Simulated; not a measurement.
# MgMe(OH) (CH₄MgO): single points with varied inputs

How do the results and run time of MgMe(OH) (CH₄MgO) respond when the settings are drawn wide?

Method: the settings change from run to run; program: unnamed code, Gaussian basis.

## Step 1: The relaxed structure

The structure was relaxed beforehand with PBE0-D4 in a triple-zeta def2 set.

7 atoms, charge 0, spin multiplicity 1.

Atoms are counted from 1 here; the program's logs count them from 0.

Bond lengths: Mg1–C2 2.073 Å, Mg1–O6 1.764 Å, C2–H3 1.094 Å, C2–H4 1.094 Å, C2–H5 1.094 Å, O6–H7 0.946 Å. Angles: C2–Mg1–O6 179.9°, Mg1–C2–H3 111.5°, Mg1–C2–H4 111.6°, Mg1–C2–H5 111.6°, H3–C2–H4 107.3°, H3–C2–H5 107.3°, H4–C2–H5 107.3°, Mg1–O6–H7 178.7°.

## Step 2: SPW92/def2-SVP

Options: the search for lower states set to light.

The input, in.yaml:

```yaml
crystal:
  periodic: [false, false, false]
  atoms:
    - {symbol: Mg, position_ang: [0.051449, -0.043792, -0.714754]}
    - {symbol: C, position_ang: [-0.103384, 0.086226, 1.348512]}
    - {symbol: H, position_ang: [0.877592, 0.026543, 1.829404]}
    - {symbol: H, position_ang: [-0.715863, -0.722707, 1.757911]}
    - {symbol: H, position_ang: [-0.561088, 1.030045, 1.659623]}
    - {symbol: O, position_ang: [0.181324, -0.153611, -2.470465]}
    - {symbol: H, position_ang: [0.269969, -0.222684, -3.410230]}
basis:
  gaussian: {orbitals: def2-SVP}
hamiltonian: {xc: {name: SPW92}}
scf: {lower_state_search: light}
output: {forces: true}
```

The run is started by

```sh
$ dft run in.yaml --threads 4 --pin off --events-out ev --progress --plain --max-ram 3916MiB
```

What it wrote:

```text
Functional definition: SPW92
  name "SPW92"
  cite "Dirac, Proc. Camb. Phil. Soc. 26, 376 (1930) doi:10.1017/S0305004100016108"
  cite "Slater, Phys. Rev. 81, 385 (1951) doi:10.1103/PhysRev.81.385"
  cite "Perdew & Wang, Phys. Rev. B 45, 13244 (1992) doi:10.1103/PhysRevB.45.13244"
  exchange = slater_x
  correlation = pw_c
712 factors; their error is unknown
mean field evaluation 1: about -8522.0352 eV, gradient 8.8e1 eV
mean field evaluation 2: about -8423.7255 eV, gradient 1.9e2 eV
mean field evaluation 4: about -8537.7566 eV, gradient 2.2e1 eV
mean field evaluation 8: about -8539.0346 eV, gradient 1.3e-1 eV
mean field evaluation 16: about -8539.0051 eV, gradient 1.1e-5 eV
mean field -8539.00509232 eV, -313.8026491974 hartree, gradient 1.1e-5 eV, S^2 0.000000; 0 other end points of the search recorded, 0 dependent functions left out
the calculation of the forces begins
reference -8539.00513265 eV, -313.8026506792 hartree; 15, 15 occupied and 51, 51 virtual orbitals, 712 factors
Total energy: -8539.00513265 eV, -313.8026506792 hartree
Atom 0 at     0.051449    -0.043792    -0.714754 Å, force     0.000772    -0.000470     0.004990 eV/Å
Atom 1 at    -0.103384     0.086226     1.348512 Å, force     0.046626    -0.039455    -0.630487 eV/Å
Atom 2 at     0.877592     0.026543     1.829404 Å, force     0.535325    -0.034341     0.229482 eV/Å
Atom 3 at    -0.715863    -0.722707     1.757911 Å, force    -0.330529    -0.441454     0.190145 eV/Å
Atom 4 at    -0.561088     1.030045     1.659623 Å, force    -0.246499     0.511020     0.136630 eV/Å
Atom 5 at     0.181324    -0.153611    -2.470465 Å, force    -0.088513     0.069475     0.958775 eV/Å
Atom 6 at     0.269969    -0.222684    -3.410230 Å, force     0.082818    -0.064774    -0.889535 eV/Å
Dipole moment:     0.009152    -0.005618    -0.033618 e Å
```

Run time: 0.3 s. Hardware: 4 threads of Arm Neoverse V2, shared host.

Largest force 0.965 eV/Å, dipole 0.17 D.

## Step 3: PBEsol/def2-SVPD

Options: atoms shaken by 0.15 Å, D3(BJ) dispersion.

The input, in.yaml:

```yaml
crystal:
  periodic: [false, false, false]
  atoms:
    - {symbol: Mg, position_ang: [-0.100536, -0.000226, -0.760055]}
    - {symbol: C, position_ang: [-0.107448, -0.193463, 1.363308]}
    - {symbol: H, position_ang: [0.792682, 0.124236, 1.826795]}
    - {symbol: H, position_ang: [-0.658724, -0.773978, 1.974298]}
    - {symbol: H, position_ang: [-0.684085, 1.033580, 1.709459]}
    - {symbol: O, position_ang: [0.248388, 0.012066, -2.287948]}
    - {symbol: H, position_ang: [0.181798, -0.204426, -3.604741]}
basis:
  gaussian: {orbitals: def2-SVPD}
hamiltonian: {xc: {name: PBEsol}, dispersion: d3bj}
output: {forces: true}
```

Launched as before.

What it wrote:

```text
Functional definition: PBEsol
  name "PBEsol"
  cite "Perdew et al., Phys. Rev. Lett. 100, 136406 (2008) doi:10.1103/PhysRevLett.100.136406"
  cite "Perdew, Burke & Ernzerhof, Phys. Rev. Lett. 77, 3865 (1996) doi:10.1103/PhysRevLett.77.3865"
  parent pbesol
  exchange = pbesol_x
  correlation = pbesol_c
818 factors; their error is unknown
mean field evaluation 1: about -8536.6035 eV, gradient 9.3e1 eV
mean field evaluation 2: about -8396.8044 eV, gradient 2.0e2 eV
mean field evaluation 4: about -8553.4581 eV, gradient 3.1e1 eV
mean field evaluation 8: about -8556.0715 eV, gradient 9.4e-2 eV
mean field evaluation 16: about -8556.0351 eV, gradient 6.2e-5 eV
mean field -8556.03511524 eV, -314.4284909961 hartree, gradient 6.2e-5 eV, S^2 0.000000; 0 other end points of the search recorded, 0 dependent functions left out
the calculation of the forces begins
reference -8556.03517930 eV, -314.4284933502 hartree; 15, 15 occupied and 81, 81 virtual orbitals, 818 factors
Total energy: -8556.07249941 eV, -314.4298648392 hartree
Atom 0 at    -0.100536    -0.000226    -0.760055 Å, force    -1.612858    -0.403877     8.512705 eV/Å
Atom 1 at    -0.107448    -0.193463     1.363308 Å, force    -0.764790     6.240945    -2.627858 eV/Å
Atom 2 at     0.792682     0.124236     1.826795 Å, force     1.890728    -0.104005     0.728752 eV/Å
Atom 3 at    -0.658724    -0.773978     1.974298 Å, force    -2.250540    -2.841488     2.424122 eV/Å
Atom 4 at    -0.684085     1.033580     1.709459 Å, force     1.084378    -3.023938    -1.124086 eV/Å
Atom 5 at     0.248388     0.012066    -2.287948 Å, force     1.287926    -0.980061   -14.311498 eV/Å
Atom 6 at     0.181798    -0.204426    -3.604741 Å, force     0.365156     1.112424     6.397862 eV/Å
Dipole moment:    -0.161983     0.034297    -0.275209 e Å
```

It took 0.65 s on 4 threads of Arm Neoverse V2, shared host.

Largest force 14.403 eV/Å, dipole 1.54 D.

## Step 4: BHLYP/def2-mTZVP

This run has atoms shaken by 0.03 Å, a grid of angular degree 23, D4 dispersion.

The input, in.yaml:

```yaml
crystal:
  periodic: [false, false, false]
  atoms:
    - {symbol: Mg, position_ang: [0.057047, -0.077153, -0.750249]}
    - {symbol: C, position_ang: [-0.128340, 0.053696, 1.306197]}
    - {symbol: H, position_ang: [0.857728, 0.025314, 1.837097]}
    - {symbol: H, position_ang: [-0.732913, -0.673834, 1.766973]}
    - {symbol: H, position_ang: [-0.557371, 1.110855, 1.664066]}
    - {symbol: O, position_ang: [0.236755, -0.152440, -2.505050]}
    - {symbol: H, position_ang: [0.249201, -0.232192, -3.385850]}
basis:
  gaussian: {orbitals: def2-mTZVP, final_grid: {core_spheres: 8, valence_spheres: 7, degree: 23}}
hamiltonian: {xc: {name: BHLYP}, dispersion: d4}
scf: {omitted_lower_state_checks: [starts]}
```

Launched as before.

What it wrote:

```text
Functional definition: BHLYP
  name "BHLYP"
  cite "Becke, J. Chem. Phys. 98, 1372 (1993) doi:10.1063/1.464304"
  cite "Becke, Phys. Rev. A 38, 3098 (1988) doi:10.1103/PhysRevA.38.3098"
  cite "Lee, Yang & Parr, Phys. Rev. B 37, 785 (1988) doi:10.1103/PhysRevB.37.785"
  parameter a = 0.5
  exchange = (1 - a)*b88_x + a*exact_x
  correlation = lyp_c
these checks for a lower state are left out or cut short: starts
776 factors; their error is unknown
mean field evaluation 1: about -8583.8608 eV, gradient 7.1e1 eV
mean field evaluation 2: about -8579.8197 eV, gradient 8.4e1 eV
mean field evaluation 4: about -8593.2018 eV, gradient 3.2e0 eV
mean field evaluation 8: about -8593.2247 eV, gradient 2.7e-2 eV
mean field evaluation 16: about -8593.3636 eV, gradient 5.5e-5 eV
mean field -8593.36360320 eV, -315.8002876266 hartree, gradient 5.5e-5 eV, S^2 0.000000; 0 other end points of the search recorded, 0 dependent functions left out
reference -8593.36374642 eV, -315.8002928896 hartree; 15, 15 occupied and 54, 54 virtual orbitals, 776 factors
Total energy: -8593.45064227 eV, -315.8034862535 hartree
Checks for a lower state left out: starts
```

It took 0.3 s on 4 threads of Arm Neoverse V2, shared host.

## Step 5: PBEsol/6-31G

The input, in.yaml:

```yaml
crystal:
  periodic: [false, false, false]
  atoms:
    - {symbol: Mg, position_ang: [0.051449, -0.043792, -0.714754]}
    - {symbol: C, position_ang: [-0.103384, 0.086226, 1.348512]}
    - {symbol: H, position_ang: [0.877592, 0.026543, 1.829404]}
    - {symbol: H, position_ang: [-0.715863, -0.722707, 1.757911]}
    - {symbol: H, position_ang: [-0.561088, 1.030045, 1.659623]}
    - {symbol: O, position_ang: [0.181324, -0.153611, -2.470465]}
    - {symbol: H, position_ang: [0.269969, -0.222684, -3.410230]}
basis:
  gaussian: {orbitals: 6-31G}
hamiltonian: {xc: {name: PBEsol}}
output: {forces: true}
```

Same command.

What it wrote:

```text
Functional definition: PBEsol
  name "PBEsol"
  cite "Perdew et al., Phys. Rev. Lett. 100, 136406 (2008) doi:10.1103/PhysRevLett.100.136406"
  cite "Perdew, Burke & Ernzerhof, Phys. Rev. Lett. 77, 3865 (1996) doi:10.1103/PhysRevLett.77.3865"
  parent pbesol
  exchange = pbesol_x
  correlation = pbesol_c
464 factors; integrals over basis functions are off by at most 3.1e-4 eV
mean field evaluation 1: about -8547.7638 eV, gradient 8.2e1 eV
mean field evaluation 2: about -8446.5861 eV, gradient 1.8e2 eV
mean field evaluation 4: about -8561.1268 eV, gradient 2.0e1 eV
mean field evaluation 8: about -8562.2362 eV, gradient 3.0e-1 eV
mean field evaluation 16: about -8562.2365 eV, gradient 9.6e-6 eV
mean field -8562.23645484 eV, -314.6563860231 hartree, gradient 9.6e-6 eV, S^2 0.000000; 0 other end points of the search recorded, 0 dependent functions left out
the calculation of the forces begins
reference -8562.23650231 eV, -314.6563877677 hartree; 15, 15 occupied and 24, 24 virtual orbitals, 464 factors
Total energy: -8562.23650231 eV, -314.6563877677 hartree
Atom 0 at     0.051449    -0.043792    -0.714754 Å, force    -0.005954     0.003562     0.020394 eV/Å
Atom 1 at    -0.103384     0.086226     1.348512 Å, force     0.018854    -0.015785    -0.244748 eV/Å
Atom 2 at     0.877592     0.026543     1.829404 Å, force     0.446262    -0.032136     0.128085 eV/Å
Atom 3 at    -0.715863    -0.722707     1.757911 Å, force    -0.268139    -0.367943     0.095236 eV/Å
Atom 4 at    -0.561088     1.030045     1.659623 Å, force    -0.198759     0.417568     0.050915 eV/Å
Atom 5 at     0.181324    -0.153611    -2.470465 Å, force    -0.075725     0.061618     0.916577 eV/Å
Atom 6 at     0.269969    -0.222684    -3.410230 Å, force     0.083461    -0.066885    -0.966459 eV/Å
Dipole moment:     0.013655    -0.008833    -0.068363 e Å
```

It took 0.4 s on 4 threads of Arm Neoverse V2, shared host.

Largest force 0.972 eV/Å, dipole 0.34 D.

## Step 6: All runs side by side

```tsv
level	charge	multiplicity	geometry	functions	energy (eV)	time
SPW92/def2-SVP	0	1	relaxed	66	-8539.005	0.3 s
PBEsol/def2-SVPD	0	1	shaken	96	-8556.072	0.65 s
BHLYP/def2-mTZVP	0	1	shaken	69	-8593.451	0.3 s
PBEsol/6-31G	0	1	relaxed	39	-8562.237	0.4 s
```

## Step 7: Outcome

| quantity | value |
| --- | --- |
| runs | 4 |
| quickest | SPW92/def2-SVP, 0.3 s |
| slowest | PBEsol/def2-SVPD, 0.65 s |
| spread of total energies, same state and geometry | 23.2 eV |
| dipole, same state and geometry | 0.17 to 0.34 D |

**Reading.** Run time spans a factor of 2, from SPW92/def2-SVP to PBEsol/def2-SVPD. The jobs differ in tasks and options as well as level. At the PBE0-D4/def2-TZVP geometry and in the same state, the sound runs without point charges leave forces up to 0.97 eV/Å (PBEsol/6-31G), against 14.4 eV/Å where the atoms were moved.
